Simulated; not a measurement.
Equilibrium volume per atom of some elemental solids other than molecular ones

Method: PBE (plane waves, PAW). References are measured values corrected to a static lattice or taken at low temperature (these still hold zero-point motion).

Values in Å³/atom.

| solid | reference | PBE | error (%) |
|---|---|---|---|
| hcp Zr | 23.18† | 23.39 | +0.9 |
| hcp Tl | 27.99† | 31.43 | +12.3 |
| body-centred tetragonal In | 25.70† | 27.47 | +6.9 |
| hcp Ru | 13.45† | 13.77 | +2.4 |
| hcp Zn | 14.86† | 15.24 | +2.6 |
| hcp Os | 13.85† | 14.28 | +3.1 |
| hcp Hf | 22.30† | 22.53 | +1.0 |
| hcp Re | 14.62† | 14.95 | +2.3 |
| hcp Cd | 21.01† | 22.89 | +8.9 |
| hcp Mg | 22.65† | 22.95 | +1.3 |
| hcp Ti | 17.50† | 17.39 | -0.6 |
| hcp Sc | 24.77† | 24.65 | -0.5 |
| hcp Y | 32.95† | 32.88 | -0.2 |
| hcp Co | 10.96† | 10.86 | -0.9 |

Over these 14 solids the mean error is +2.8 %, the mean absolute error 3.1 % (median 1.8 %), and the worst case hcp Tl at +12.3 %; the value is too high in 10 of 14 cases.

All these references are brought to a static lattice.

Spin–orbit coupling is left out, also for the solids with elements from indium on (hcp Tl, body-centred tetragonal In, hcp Os, hcp Hf, hcp Re); its size isn't shown.

† marks references with one source in our tables, § those from which another value on file, of any temperature, differs by over 15 %.

Differences are worked out from the printed values.

Caveats: the program's density-functional and Hartree–Fock values are scalar-relativistic unless marked +SOC, with PAW data made under PBE.

The program's runs of these crystals have no spin polarisation, but for hcp Co.

Density-functional runs with spin start from parallel moments for hcp Co.

Not in this set, of the elemental solids other than molecular ones with a reference value in our tables and a result at some level: 1 for a published cell of unstated conditions (α-phase B); 2 for a cell known from the COD alone (C (R-3m, No. 166, 4 atoms in the cell; start COD 1000065), C (R-3m, No. 166, 8 atoms in the cell; start COD 1541795)); 1 for a reference at room or unstated temperature (hcp Lu). These can be a level's worst cases. Values held back for tests aren't counted. Layered and molecular crystals are counted apart. The metals Ce to Yb are counted apart.

References as tabulated in Lejaeghere et al. (2013), arXiv:1204.2733.

The program is a quantum-chemistry and plane-wave code.
